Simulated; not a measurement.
With DFT-r²SCAN with PAW potentials, Pt in the fcc (Cu type) structure (Fm-3m) relaxes to a = 3.940 Å. Pt has 12 nearest neighbours from 2.79 Å (cuboctahedral).

Electronic character: metallic (no gap). Gap from r²SCAN with spin–orbit coupling: none (metallic).

The bulk modulus is 271 GPa. The relaxed-ion elastic constants in GPa are C11 = 334, C12 = 240, C44 = 72.2. The elastic constants imply a Debye temperature near 230 K.

Measured, for comparison: a (Å) 3.913 [static lattice; 0 K; as given in Daniel Mejia-Rodriguez, S. B. Trickey, Physical review. B. (2018), arXiv:1807.09216] against 3.940; B₀ (GPa) 289 [static lattice; 0 K; as given in H. Levämäki, M. P. J. Punkkinen, K. Kokko et al., Physical Review B (2014), arXiv:1402.3671] against 271; C11 (GPa) 358 [0 K or low temperature; 0 K; as given in Changle Li, Song Lu, Levente Vitos, Scripta Materialia (2021), arXiv:2102.01972] against 334. The calculation is for a static lattice.

The cell was relaxed with r²SCAN under the symmetry of its start. No spin polarisation was allowed. As this level gives no gap, shear constants depend on the k-mesh and smearing (Fermi–Dirac, 0.1 eV here). On the denser mesh and wider smearing of the elastic run this cell carries a stress of 0.3 GPa. Scalar-relativistic: spin–orbit coupling is off unless named, which matters more the heavier the elements.

Potentials: the earlier of the program's two PAW sets. The files were generated under PBE; for other functionals the program regenerates the frozen cores, and for LDA and PBEsol the local potential too.
